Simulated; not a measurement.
With the unnamed program at the PBEsol level (PAW), GeO2 in the rutile structure (P4_2/mnm) relaxes to a = 4.428 Å, c = 2.884 Å. Ge has 6 nearest neighbours from 1.88 Å (octahedral); O has 3 nearest neighbours from 1.88 Å (trigonal planar). Its formation energy from the elements is -1.70 eV/atom, with no fitted shifts.

The Kohn–Sham gap is 1.56 eV (direct). The valence maximum lies at Γ and the conduction minimum at Γ. The screened hybrid HSE06 puts the gap at 3.54 eV. Gap from PBEsol with spin–orbit coupling: 1.56 eV. The electron mass is 0.20, 0.24, 0.24 mₑ (principal values). The hole mass is 1.1, 1.1, 1.8 mₑ (principal values).

An equation-of-state fit gives a bulk modulus of 217 GPa. The relaxed-ion elastic constants in GPa are C11 = 291, C12 = 172, C13 = 167, C33 = 536, C44 = 141, C66 = 244. The elastic constants imply a Debye temperature near 726 K. Perturbation theory gives ε∞ = 4.37 (xx = yy), 4.67 (zz). Letting the ions move raises it to ε0 = 15.6 (xx = yy), 11.1 (zz). Born charges are Ge +4.23, O -2.12 e. The phonon dispersion is stable (no imaginary branch). Without the LO–TO term the highest mode at Γ lies at 817 cm⁻¹.

Measured, for comparison: gap (eV) 4.68 [direct (forbidden), UV absorption; temperature not stated; as given in Kelsey A. Mengle, Sieun Chae, Emmanouil Kioupakis, Journal of Applied Physics (2019), arXiv:1905.10301] against 1.56 (1.56 with spin–orbit coupling); HSE06 3.54; a (Å) 4.397 [temperature not stated; as given in Shoichiro Saito, Tomoya Ono, Japanese Journal of Applied Physics (2011), arXiv:1008.4998] against 4.428; c (Å) 2.862 [room temperature; as given in Zenji Hiroi, Progress in Solid State Chemistry (2015), arXiv:1503.02262] against 2.884. The calculation is for a static lattice.

The PBEsol relaxation kept the symmetry of its start. The references are the lowest solids computed at this level, not always the standard phases (solids in place of the gases). Spin–orbit coupling is left out wherever it is not named.

Potentials: the earlier of the program's two PAW sets. The files were generated under PBE; for other functionals the program regenerates the frozen cores, and for LDA and PBEsol the local potential too.
